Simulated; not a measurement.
# CHB (triplet): PBE, BLYP, r2SCAN, B97M-V, PBE0, B3LYP over vertical spin and charge gaps, def2-QZVPP

Aim: run CHB (triplet) with these functionals over vertical spin and charge gaps, and hold them against the top wave-function level at the same points.

The runs use an electronic-structure code, Gaussian basis; def2-QZVPP, all electrons in the functionals.

The runs, in order: PBE, BLYP, r2SCAN, B97M-V, PBE0, B3LYP, at charge 0, triplet; charge 0, singlet; charge 0, quintet; charge 1, doublet; charge 1, quartet.

2 further runs of the same task are left out: 2 set aside as unsound or not needed.

## 1. The geometry

The geometry is a PBE0/def2-TZVP stationary point (not a proven minimum).

3 atoms, charge 0, spin multiplicity 3.

Atoms are counted from 1 here; the program's logs count them from 0.

Bond lengths: B1–C2 1.449 Å, B1–H3 1.179 Å. Angles: C2–B1–H3 180.0°.

No dispersion term is added; B97M-V holds VV10 nonlocal correlation. B3LYP takes the VWN-RPA correlation.

The geometry shown and the zero of energy belong to the point charge 0, triplet. The yardstick, UCCSD(T), and other wave-function levels (R restricted, U unrestricted, valence and pair active spaces) come from earlier runs.

## 2. PBE, charge 0, triplet

Input file in.yaml:

```yaml
crystal:
  periodic: [false, false, false]
  atoms:
    - {symbol: B, position_ang: [0.000000, 0.000000, 0.090069]}
    - {symbol: C, position_ang: [0.000000, 0.000000, -1.358850]}
    - {symbol: H, position_ang: [0.000000, 0.000000, 1.268781]}
basis:
  gaussian: {orbitals: "def2-QZVPP.json"}
magnetization: {spin_polarized: true, initial_magnetization: 2}
hamiltonian: {xc: {name: PBE}}
output: {orbitals: {seedname: orbitals}}
```

The run is started by

```
$ dft run in.yaml --threads 1 --pin off --events-out ev --progress --plain --max-ram 2393MiB
```

Output (excerpt; [...] marks lines left out):

```text
Functional definition: PBE
  name "PBE"
  cite "Perdew, Burke & Ernzerhof, Phys. Rev. Lett. 77, 3865 (1996) doi:10.1103/PhysRevLett.77.3865"
  parent pbe
[...]
426 factors; their error is unknown
[...]
mean field -1721.20613197 eV, -63.2531586744 hartree, gradient 3.5e-6 eV, S^2 2.006510; 6 other end points of the search recorded, 0 dependent functions left out
reference -1721.20617411 eV, -63.2531602231 hartree; 7, 5 occupied and 137, 139 virtual orbitals, 426 factors
Total energy: -1721.20617411 eV, -63.2531602231 hartree
```

Wall time 7.5 s (1 thread of Arm Neoverse V1, shared host).

From the report: ⟨S²⟩ of the determinant 2.007 (pure triplet: 2.00).

## 3. PBE, charge 0, singlet

Changes to in.yaml since step 2:

```diff
@@ -8,3 +8,3 @@
   gaussian: {orbitals: "def2-QZVPP.json"}
-magnetization: {spin_polarized: true, initial_magnetization: 2}
+magnetization: {spin_polarized: true, initial_magnetization: 0}
 hamiltonian: {xc: {name: PBE}}
```

Same command.

Output (excerpt; [...] marks lines left out):

```text
Functional definition: PBE
  name "PBE"
  cite "Perdew, Burke & Ernzerhof, Phys. Rev. Lett. 77, 3865 (1996) doi:10.1103/PhysRevLett.77.3865"
  parent pbe
[...]
426 factors; their error is unknown
[...]
mean field -1720.92435673 eV, -63.2428036255 hartree, gradient 6.3e-6 eV, S^2 1.004601; 15 other end points of the search recorded, 0 dependent functions left out
reference -1720.92439711 eV, -63.2428051095 hartree; 6, 6 occupied and 138, 138 virtual orbitals, 426 factors
Total energy: -1720.92439711 eV, -63.2428051095 hartree
```

Run time: 20 s. Hardware: 1 thread of Arm Neoverse V1, shared host.

From the report: ⟨S²⟩ of the determinant 1.005 (pure singlet: 0.00). The determinant is far from a pure spin state, so its energy mixes those of several spin states (harmless only where they are near-degenerate, as at dissociation).

From charge 0, triplet: +6.5 kcal/mol.

## 4. PBE, charge 0, quintet

Changes to in.yaml since step 3:

```diff
@@ -8,3 +8,3 @@
   gaussian: {orbitals: "def2-QZVPP.json"}
-magnetization: {spin_polarized: true, initial_magnetization: 0}
+magnetization: {spin_polarized: true, initial_magnetization: 4}
 hamiltonian: {xc: {name: PBE}}
```

Same command.

Output (excerpt; [...] marks lines left out):

```text
Functional definition: PBE
  name "PBE"
  cite "Perdew, Burke & Ernzerhof, Phys. Rev. Lett. 77, 3865 (1996) doi:10.1103/PhysRevLett.77.3865"
  parent pbe
[...]
426 factors; their error is unknown
[...]
mean field -1717.36013364 eV, -63.1118208428 hartree, gradient 1.8e-5 eV, S^2 6.005605; 1 other end points of the search recorded, 0 dependent functions left out
reference -1717.36017760 eV, -63.1118224584 hartree; 8, 4 occupied and 136, 140 virtual orbitals, 426 factors
Total energy: -1717.36017760 eV, -63.1118224584 hartree
```

Wall time 2.8 s (1 thread of Arm Neoverse V1, shared host).

From the report: ⟨S²⟩ of the determinant 6.006 (pure quintet: 6.00).

From charge 0, triplet: +88.7 kcal/mol.

## 5. PBE, charge 1, doublet

Changes to in.yaml since step 4:

```diff
@@ -8,3 +8,4 @@
   gaussian: {orbitals: "def2-QZVPP.json"}
-magnetization: {spin_polarized: true, initial_magnetization: 4}
+total_charge: 1
+magnetization: {spin_polarized: true, initial_magnetization: 1}
 hamiltonian: {xc: {name: PBE}}
```

The command is unchanged.

Output (excerpt; [...] marks lines left out):

```text
Functional definition: PBE
  name "PBE"
  cite "Perdew, Burke & Ernzerhof, Phys. Rev. Lett. 77, 3865 (1996) doi:10.1103/PhysRevLett.77.3865"
  parent pbe
[...]
426 factors; their error is unknown
[...]
mean field -1710.60087012 eV, -62.8634224902 hartree, gradient 2.2e-5 eV, S^2 1.635798; 18 other end points of the search recorded, 0 dependent functions left out
reference -1710.60090651 eV, -62.8634238272 hartree; 6, 5 occupied and 138, 139 virtual orbitals, 426 factors
Total energy: -1710.60090651 eV, -62.8634238272 hartree
```

It took 21 s on 1 thread of Arm Neoverse V1, shared host.

From the report: ⟨S²⟩ of the determinant 1.636 (pure doublet: 0.75). The determinant is far from a pure spin state, so its energy mixes those of several spin states (harmless only where they are near-degenerate, as at dissociation).

From charge 0, triplet: +244.6 kcal/mol.

## 6. PBE, charge 1, quartet

Changes to in.yaml since step 5:

```diff
@@ -9,3 +9,3 @@
 total_charge: 1
-magnetization: {spin_polarized: true, initial_magnetization: 1}
+magnetization: {spin_polarized: true, initial_magnetization: 3}
 hamiltonian: {xc: {name: PBE}}
```

Launched as before.

Output (excerpt; [...] marks lines left out):

```text
Functional definition: PBE
  name "PBE"
  cite "Perdew, Burke & Ernzerhof, Phys. Rev. Lett. 77, 3865 (1996) doi:10.1103/PhysRevLett.77.3865"
  parent pbe
[...]
426 factors; their error is unknown
[...]
mean field -1711.32435323 eV, -62.8900100038 hartree, gradient 3.3e-5 eV, S^2 3.751659; 0 other end points of the search recorded, 0 dependent functions left out
reference -1711.32439144 eV, -62.8900114079 hartree; 7, 4 occupied and 137, 140 virtual orbitals, 426 factors
Total energy: -1711.32439144 eV, -62.8900114079 hartree
```

Wall time 2.6 s (1 thread of Arm Neoverse V1, shared host).

From the report: ⟨S²⟩ of the determinant 3.752 (pure quartet: 3.75).

From charge 0, triplet: +227.9 kcal/mol.

## 7. BLYP, charge 0, triplet

Input file in.yaml:

```yaml
crystal:
  periodic: [false, false, false]
  atoms:
    - {symbol: B, position_ang: [0.000000, 0.000000, 0.090069]}
    - {symbol: C, position_ang: [0.000000, 0.000000, -1.358850]}
    - {symbol: H, position_ang: [0.000000, 0.000000, 1.268781]}
basis:
  gaussian: {orbitals: "def2-QZVPP.json"}
magnetization: {spin_polarized: true, initial_magnetization: 2}
hamiltonian: {xc: {name: BLYP}}
```

The command is unchanged.

Output (excerpt; [...] marks lines left out):

```text
Functional definition: BLYP
  name "BLYP"
  cite "Becke, Phys. Rev. A 38, 3098 (1988) doi:10.1103/PhysRevA.38.3098"
  cite "Lee, Yang & Parr, Phys. Rev. B 37, 785 (1988) doi:10.1103/PhysRevB.37.785"
[...]
426 factors; their error is unknown
[...]
mean field -1723.35409003 eV, -63.3320946772 hartree, gradient 3.8e-6 eV, S^2 2.004852; 5 other end points of the search recorded, 0 dependent functions left out
reference -1723.35436699 eV, -63.3321048554 hartree; 7, 5 occupied and 137, 139 virtual orbitals, 426 factors
Total energy: -1723.35436699 eV, -63.3321048554 hartree
```

Run time: 7 s. Hardware: 1 thread of Arm Neoverse V1, shared host.

From the report: ⟨S²⟩ of the determinant 2.005 (pure triplet: 2.00).

## 8. BLYP, charge 0, singlet

Changes to in.yaml since step 7:

```diff
@@ -8,3 +8,3 @@
   gaussian: {orbitals: "def2-QZVPP.json"}
-magnetization: {spin_polarized: true, initial_magnetization: 2}
+magnetization: {spin_polarized: true, initial_magnetization: 0}
 hamiltonian: {xc: {name: BLYP}}
```

Launched as before.

Output (excerpt; [...] marks lines left out):

```text
Functional definition: BLYP
  name "BLYP"
  cite "Becke, Phys. Rev. A 38, 3098 (1988) doi:10.1103/PhysRevA.38.3098"
  cite "Lee, Yang & Parr, Phys. Rev. B 37, 785 (1988) doi:10.1103/PhysRevB.37.785"
[...]
426 factors; their error is unknown
[...]
mean field -1723.13874793 eV, -63.3241810009 hartree, gradient 5.3e-6 eV, S^2 1.003513; 13 other end points of the search recorded, 0 dependent functions left out
reference -1723.13902266 eV, -63.3241910973 hartree; 6, 6 occupied and 138, 138 virtual orbitals, 426 factors
Total energy: -1723.13902266 eV, -63.3241910973 hartree
```

It took 19 s on 1 thread of Arm Neoverse V1, shared host.

From the report: ⟨S²⟩ of the determinant 1.004 (pure singlet: 0.00). The determinant is far from a pure spin state, so its energy mixes those of several spin states (harmless only where they are near-degenerate, as at dissociation).

From charge 0, triplet: +5.0 kcal/mol.

## 9. BLYP, charge 0, quintet

Changes to in.yaml since step 8:

```diff
@@ -8,3 +8,3 @@
   gaussian: {orbitals: "def2-QZVPP.json"}
-magnetization: {spin_polarized: true, initial_magnetization: 0}
+magnetization: {spin_polarized: true, initial_magnetization: 4}
 hamiltonian: {xc: {name: BLYP}}
```

Launched as before.

Output (excerpt; [...] marks lines left out):

```text
Functional definition: BLYP
  name "BLYP"
  cite "Becke, Phys. Rev. A 38, 3098 (1988) doi:10.1103/PhysRevA.38.3098"
  cite "Lee, Yang & Parr, Phys. Rev. B 37, 785 (1988) doi:10.1103/PhysRevB.37.785"
[...]
426 factors; their error is unknown
[...]
mean field -1719.21823216 eV, -63.1801047038 hartree, gradient 2.1e-5 eV, S^2 6.004558; 1 other end points of the search recorded, 0 dependent functions left out
reference -1719.21850349 eV, -63.1801146753 hartree; 8, 4 occupied and 136, 140 virtual orbitals, 426 factors
Total energy: -1719.21850349 eV, -63.1801146753 hartree
```

Run time: 2.8 s. Hardware: 1 thread of Arm Neoverse V1, shared host.

From the report: ⟨S²⟩ of the determinant 6.005 (pure quintet: 6.00).

From charge 0, triplet: +95.4 kcal/mol.

## 10. BLYP, charge 1, doublet

Changes to in.yaml since step 9:

```diff
@@ -8,3 +8,4 @@
   gaussian: {orbitals: "def2-QZVPP.json"}
-magnetization: {spin_polarized: true, initial_magnetization: 4}
+total_charge: 1
+magnetization: {spin_polarized: true, initial_magnetization: 1}
 hamiltonian: {xc: {name: BLYP}}
```

Same command.

Output (excerpt; [...] marks lines left out):

```text
Functional definition: BLYP
  name "BLYP"
  cite "Becke, Phys. Rev. A 38, 3098 (1988) doi:10.1103/PhysRevA.38.3098"
  cite "Lee, Yang & Parr, Phys. Rev. B 37, 785 (1988) doi:10.1103/PhysRevB.37.785"
[...]
426 factors; their error is unknown
[...]
mean field -1712.89467633 eV, -62.9477183133 hartree, gradient 1.0e-5 eV, S^2 1.603969; 18 other end points of the search recorded, 0 dependent functions left out
reference -1712.89493803 eV, -62.9477279306 hartree; 6, 5 occupied and 138, 139 virtual orbitals, 426 factors
Total energy: -1712.89493803 eV, -62.9477279306 hartree
```

Run time: 23 s. Hardware: 1 thread of Arm Neoverse V1, shared host.

From the report: ⟨S²⟩ of the determinant 1.604 (pure doublet: 0.75). The determinant is far from a pure spin state, so its energy mixes those of several spin states (harmless only where they are near-degenerate, as at dissociation).

From charge 0, triplet: +241.2 kcal/mol.

## 11. BLYP, charge 1, quartet

Changes to in.yaml since step 10:

```diff
@@ -9,3 +9,3 @@
 total_charge: 1
-magnetization: {spin_polarized: true, initial_magnetization: 1}
+magnetization: {spin_polarized: true, initial_magnetization: 3}
 hamiltonian: {xc: {name: BLYP}}
```

Same command.

Output (excerpt; [...] marks lines left out):

```text
Functional definition: BLYP
  name "BLYP"
  cite "Becke, Phys. Rev. A 38, 3098 (1988) doi:10.1103/PhysRevA.38.3098"
  cite "Lee, Yang & Parr, Phys. Rev. B 37, 785 (1988) doi:10.1103/PhysRevB.37.785"
[...]
426 factors; their error is unknown
[...]
mean field -1713.40517452 eV, -62.9664787757 hartree, gradient 2.7e-5 eV, S^2 3.751431; 0 other end points of the search recorded, 0 dependent functions left out
reference -1713.40543032 eV, -62.9664881764 hartree; 7, 4 occupied and 137, 140 virtual orbitals, 426 factors
Total energy: -1713.40543032 eV, -62.9664881764 hartree
```

It took 2.3 s on 1 thread of Arm Neoverse V1, shared host.

From the report: ⟨S²⟩ of the determinant 3.751 (pure quartet: 3.75).

From charge 0, triplet: +229.4 kcal/mol.

## 12. r2SCAN, charge 0, triplet

Changes to in.yaml since step 11:

```diff
@@ -8,4 +8,3 @@
   gaussian: {orbitals: "def2-QZVPP.json"}
-total_charge: 1
-magnetization: {spin_polarized: true, initial_magnetization: 3}
-hamiltonian: {xc: {name: BLYP}}
+magnetization: {spin_polarized: true, initial_magnetization: 2}
+hamiltonian: {xc: {name: r2SCAN}}
```

The command is unchanged.

Output (excerpt; [...] marks lines left out):

```text
Functional definition: r2SCAN
  name "r2SCAN"
  cite "Furness, Kaplan, Ning, Perdew & Sun, J. Phys. Chem. Lett. 11, 8208 (2020) doi:10.1021/acs.jpclett.0c02405"
  cite "Furness, Kaplan, Ning, Perdew & Sun, J. Phys. Chem. Lett. 11, 9248 (2020) doi:10.1021/acs.jpclett.0c03077"
  parent r2scan
[...]
426 factors; their error is unknown
[...]
mean field -1722.69499284 eV, -63.3078733023 hartree, gradient 6.8e-6 eV, S^2 2.012433; 5 other end points of the search recorded, 0 dependent functions left out
reference -1722.69500883 eV, -63.3078738897 hartree; 7, 5 occupied and 137, 139 virtual orbitals, 426 factors
Total energy: -1722.69500883 eV, -63.3078738897 hartree
```

Wall time 20 s (1 thread of Arm Neoverse V1, shared host).

From the report: ⟨S²⟩ of the determinant 2.012 (pure triplet: 2.00).

## 13. r2SCAN, charge 0, singlet

Changes to in.yaml since step 12:

```diff
@@ -8,3 +8,3 @@
   gaussian: {orbitals: "def2-QZVPP.json"}
-magnetization: {spin_polarized: true, initial_magnetization: 2}
+magnetization: {spin_polarized: true, initial_magnetization: 0}
 hamiltonian: {xc: {name: r2SCAN}}
```

The command is unchanged.

Output (excerpt; [...] marks lines left out):

```text
Functional definition: r2SCAN
  name "r2SCAN"
  cite "Furness, Kaplan, Ning, Perdew & Sun, J. Phys. Chem. Lett. 11, 8208 (2020) doi:10.1021/acs.jpclett.0c02405"
  cite "Furness, Kaplan, Ning, Perdew & Sun, J. Phys. Chem. Lett. 11, 9248 (2020) doi:10.1021/acs.jpclett.0c03077"
  parent r2scan
[...]
426 factors; their error is unknown
[...]
mean field -1722.54483163 eV, -63.3023549795 hartree, gradient 1.2e-5 eV, S^2 1.009707; 10 other end points of the search recorded, 0 dependent functions left out
reference -1722.54484704 eV, -63.3023555457 hartree; 6, 6 occupied and 138, 138 virtual orbitals, 426 factors
Total energy: -1722.54484704 eV, -63.3023555457 hartree
```

It took 29 s on 1 thread of Arm Neoverse V1, shared host.

From the report: ⟨S²⟩ of the determinant 1.010 (pure singlet: 0.00). The determinant is far from a pure spin state, so its energy mixes those of several spin states (harmless only where they are near-degenerate, as at dissociation).

From charge 0, triplet: +3.5 kcal/mol.

## 14. r2SCAN, charge 0, quintet

Changes to in.yaml since step 13:

```diff
@@ -8,3 +8,3 @@
   gaussian: {orbitals: "def2-QZVPP.json"}
-magnetization: {spin_polarized: true, initial_magnetization: 0}
+magnetization: {spin_polarized: true, initial_magnetization: 4}
 hamiltonian: {xc: {name: r2SCAN}}
```

Same command.

Output (excerpt; [...] marks lines left out):

```text
Functional definition: r2SCAN
  name "r2SCAN"
  cite "Furness, Kaplan, Ning, Perdew & Sun, J. Phys. Chem. Lett. 11, 8208 (2020) doi:10.1021/acs.jpclett.0c02405"
  cite "Furness, Kaplan, Ning, Perdew & Sun, J. Phys. Chem. Lett. 11, 9248 (2020) doi:10.1021/acs.jpclett.0c03077"
  parent r2scan
[...]
426 factors; their error is unknown
[...]
mean field -1719.22353339 eV, -63.1802995205 hartree, gradient 8.8e-5 eV, S^2 6.010359; 2 other end points of the search recorded, 0 dependent functions left out
reference -1719.22355174 eV, -63.1803001950 hartree; 8, 4 occupied and 136, 140 virtual orbitals, 426 factors
Total energy: -1719.22355174 eV, -63.1803001950 hartree
```

Wall time 7 s (1 thread of Arm Neoverse V1, shared host).

From the report: ⟨S²⟩ of the determinant 6.010 (pure quintet: 6.00).

From charge 0, triplet: +80.1 kcal/mol.

## 15. r2SCAN, charge 1, doublet

Changes to in.yaml since step 14:

```diff
@@ -8,3 +8,4 @@
   gaussian: {orbitals: "def2-QZVPP.json"}
-magnetization: {spin_polarized: true, initial_magnetization: 4}
+total_charge: 1
+magnetization: {spin_polarized: true, initial_magnetization: 1}
 hamiltonian: {xc: {name: r2SCAN}}
```

Launched as before.

Output (excerpt; [...] marks lines left out):

```text
Functional definition: r2SCAN
  name "r2SCAN"
  cite "Furness, Kaplan, Ning, Perdew & Sun, J. Phys. Chem. Lett. 11, 8208 (2020) doi:10.1021/acs.jpclett.0c02405"
  cite "Furness, Kaplan, Ning, Perdew & Sun, J. Phys. Chem. Lett. 11, 9248 (2020) doi:10.1021/acs.jpclett.0c03077"
  parent r2scan
[...]
426 factors; their error is unknown
[...]
mean field -1712.32471998 eV, -62.9267728040 hartree, gradient 1.8e-5 eV, S^2 1.672581; 14 other end points of the search recorded, 0 dependent functions left out
reference -1712.32473145 eV, -62.9267732256 hartree; 6, 5 occupied and 138, 139 virtual orbitals, 426 factors
Total energy: -1712.32473145 eV, -62.9267732256 hartree
```

It took 39 s on 1 thread of Arm Neoverse V1, shared host; peak memory 0.26 GiB.

From the report: ⟨S²⟩ of the determinant 1.673 (pure doublet: 0.75). The determinant is far from a pure spin state, so its energy mixes those of several spin states (harmless only where they are near-degenerate, as at dissociation).

From charge 0, triplet: +239.1 kcal/mol.

## 16. r2SCAN, charge 1, quartet

Changes to in.yaml since step 15:

```diff
@@ -9,3 +9,3 @@
 total_charge: 1
-magnetization: {spin_polarized: true, initial_magnetization: 1}
+magnetization: {spin_polarized: true, initial_magnetization: 3}
 hamiltonian: {xc: {name: r2SCAN}}
```

Same command.

Output (excerpt; [...] marks lines left out):

```text
Functional definition: r2SCAN
  name "r2SCAN"
  cite "Furness, Kaplan, Ning, Perdew & Sun, J. Phys. Chem. Lett. 11, 8208 (2020) doi:10.1021/acs.jpclett.0c02405"
  cite "Furness, Kaplan, Ning, Perdew & Sun, J. Phys. Chem. Lett. 11, 9248 (2020) doi:10.1021/acs.jpclett.0c03077"
  parent r2scan
[...]
426 factors; their error is unknown
[...]
mean field -1713.13090299 eV, -62.9563994830 hartree, gradient 8.1e-5 eV, S^2 3.752720; 0 other end points of the search recorded, 0 dependent functions left out
reference -1713.13091521 eV, -62.9563999321 hartree; 7, 4 occupied and 137, 140 virtual orbitals, 426 factors
Total energy: -1713.13091521 eV, -62.9563999321 hartree
```

Run time: 3.8 s. Hardware: 1 thread of Arm Neoverse V1, shared host.

From the report: ⟨S²⟩ of the determinant 3.753 (pure quartet: 3.75).

From charge 0, triplet: +220.6 kcal/mol.

## 17. B97M-V, charge 0, triplet

Changes to in.yaml since step 16:

```diff
@@ -8,4 +8,3 @@
   gaussian: {orbitals: "def2-QZVPP.json"}
-total_charge: 1
-magnetization: {spin_polarized: true, initial_magnetization: 3}
-hamiltonian: {xc: {name: r2SCAN}}
+magnetization: {spin_polarized: true, initial_magnetization: 2}
+hamiltonian: {xc: {name: B97M-V}}
```

The command is unchanged.

Output (excerpt; [...] marks lines left out):

```text
Functional definition: B97M-V
  name "B97M-V"
  cite "Mardirossian & Head-Gordon, J. Chem. Phys. 142, 074111 (2015) doi:10.1063/1.4907719"
  cite "Becke, J. Chem. Phys. 107, 8554 (1997) doi:10.1063/1.475007"
  cite "Vydrov & Van Voorhis, J. Chem. Phys. 133, 244103 (2010) doi:10.1063/1.3521275"
  # Of w^i u^j: cxij and so on, Table III.
[...]
  gx(w, u) = cx00 + cx01*u + cx02*u^2 + (cx10 + cx11*u)*w
[...]
  gos(w, u) = cos00 + cos01*u + cos03*u^3 + cos10*w + cos32*w^3*u^2
[...]
      + integral(e_c_pw_mod_opposite_spin*gos(b97_w_opposite, b97_u_opposite)) + vv10(b, c)
426 factors; their error is unknown
[...]
mean field -1724.29600312 eV, -63.3667093448 hartree, gradient 1.3e-5 eV, S^2 2.010193; 6 other end points of the search recorded, 0 dependent functions left out
reference -1724.29606181 eV, -63.3667115017 hartree; 7, 5 occupied and 137, 139 virtual orbitals, 426 factors
Total energy: -1724.29606181 eV, -63.3667115017 hartree
```

Wall time 26 s (1 thread of Arm Neoverse V1, shared host); peak memory 0.26 GiB.

From the report: ⟨S²⟩ of the determinant 2.010 (pure triplet: 2.00).

## 18. B97M-V, charge 0, singlet

Changes to in.yaml since step 17:

```diff
@@ -8,3 +8,3 @@
   gaussian: {orbitals: "def2-QZVPP.json"}
-magnetization: {spin_polarized: true, initial_magnetization: 2}
+magnetization: {spin_polarized: true, initial_magnetization: 0}
 hamiltonian: {xc: {name: B97M-V}}
```

The command is unchanged.

Output (excerpt; [...] marks lines left out):

```text
Functional definition: B97M-V
  name "B97M-V"
  cite "Mardirossian & Head-Gordon, J. Chem. Phys. 142, 074111 (2015) doi:10.1063/1.4907719"
  cite "Becke, J. Chem. Phys. 107, 8554 (1997) doi:10.1063/1.475007"
  cite "Vydrov & Van Voorhis, J. Chem. Phys. 133, 244103 (2010) doi:10.1063/1.3521275"
  # Of w^i u^j: cxij and so on, Table III.
[...]
  gx(w, u) = cx00 + cx01*u + cx02*u^2 + (cx10 + cx11*u)*w
[...]
  gos(w, u) = cos00 + cos01*u + cos03*u^3 + cos10*w + cos32*w^3*u^2
[...]
      + integral(e_c_pw_mod_opposite_spin*gos(b97_w_opposite, b97_u_opposite)) + vv10(b, c)
426 factors; their error is unknown
[...]
mean field -1723.98601728 eV, -63.3553175754 hartree, gradient 6.6e-6 eV, S^2 1.005338; 12 other end points of the search recorded, 0 dependent functions left out
reference -1723.98607428 eV, -63.3553196700 hartree; 6, 6 occupied and 138, 138 virtual orbitals, 426 factors
Total energy: -1723.98607428 eV, -63.3553196700 hartree
```

It took 49 s on 1 thread of Arm Neoverse V1, shared host; peak memory 0.26 GiB.

From the report: ⟨S²⟩ of the determinant 1.005 (pure singlet: 0.00). The determinant is far from a pure spin state, so its energy mixes those of several spin states (harmless only where they are near-degenerate, as at dissociation).

From charge 0, triplet: +7.1 kcal/mol.

[end of part 1 of 2]
